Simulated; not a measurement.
In DFT-LDA with PAW potentials, CeO$_{2}$ in the fluorite structure (Fm-3m) relaxes to a = 5.359 Å. Ce has 8 nearest neighbours from 2.32 Å (cubic); O has 4 nearest neighbours from 2.32 Å (tetrahedral). Against the elements it lies at -3.58 eV/atom, with no fitted shifts.

The Kohn–Sham gap is 2.02 eV (indirect). The valence maximum lies on the K–Γ line, 28 % of the way from K and the conduction minimum at L (4 equivalent valleys). Electrons at the band edge weigh 1.2, 10, 10 mₑ (principal values). The hole mass is 1.1, 1.2, 1.9 mₑ (principal values).

The bulk modulus is 206 GPa. The relaxed-ion elastic constants in GPa are C11 = 377, C12 = 121, C44 = 67.9. The elastic constants imply a Debye temperature near 490 K. Perturbation theory gives ε∞ = 7.72. Letting the ions move raises it to ε0 = 26.7. Born charges are Ce +5.77, O -2.88 e. The phonon dispersion is stable (no imaginary branch). Without the LO–TO term the highest mode at Γ lies at 55.4 meV.

Measured, for comparison: a (Å) 5.391 [0 K or low temperature; 0 K; as given in arXiv:2411.06536] against 5.359; B₀ (GPa) 220 [room temperature; as given in High Pressure Brillouin Spectroscopy and X-ray Diffraction of Cerium Dioxide, PMC8269805] against 206; ε∞ 5.31 [temperature not stated; as given in Toward a consistent prediction of defect chemistry in CeO2 (PMC9835833)] against 7.72. The calculation is for a static lattice.

The cell was relaxed with LDA under the symmetry of its start. The run is not spin-polarised. The 4f shell is in the valence. No Hubbard U is applied. The references are the lowest solids computed at this level, not always the standard phases (solids in place of the gases). Scalar-relativistic: spin–orbit coupling is off unless named, which matters more the heavier the elements.

Potentials: the later of the program's two PAW sets.
